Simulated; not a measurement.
According to HSE06 (plane waves, PAW), SnTe in the rock salt structure (Fm-3m) relaxes to a = 6.364 Å. Sn has 6 nearest neighbours from 3.18 Å (octahedral); Te has 6 nearest neighbours from 3.18 Å (octahedral).

The Kohn–Sham gap is 0.23 eV (direct). The valence maximum lies at L and the conduction minimum at L (4 equivalent valleys). Gap from HSE06 with spin–orbit coupling: none at the points solved.

The bulk modulus is 43.4 GPa. Bader charges are Sn +0.75, Te -0.75 e.

Measured, for comparison: gap (eV) 0.30 [bulk gap, ARPES or transport; 0 K or low temperature; 4 K; as given in Yoichi Ando, Journal of the Physical Society of Japan (2013), arXiv:1304.5693] against 0.23 (0.02 with spin–orbit coupling); a (Å) 6.316 [room temperature; as given in Ayanesh Maiti, Ankita Singh, Kartik K. Iyer et al., Applied Physics Letters (2022), arXiv:2109.01420] against 6.364; B₀ (GPa) 37.8 [temperature not stated; as given in Cormac Toher, Corey Oses, Jose J. Plata et al., Physical Review Materials (2017), arXiv:1611.05714] against 43.4. The calculation is for a static lattice.

The HSE06 relaxation kept the symmetry of its start. The hybrid was solved on a coarse mesh, the path and, where they were found, the r²SCAN edge points; its band edges are the extreme levels among these. Scalar-relativistic: spin–orbit coupling is off unless named, which matters more the heavier the elements.

Potentials: the earlier of the program's two PAW sets. The files were generated under PBE; for other functionals the program regenerates the frozen cores, and for LDA and PBEsol the local potential too.
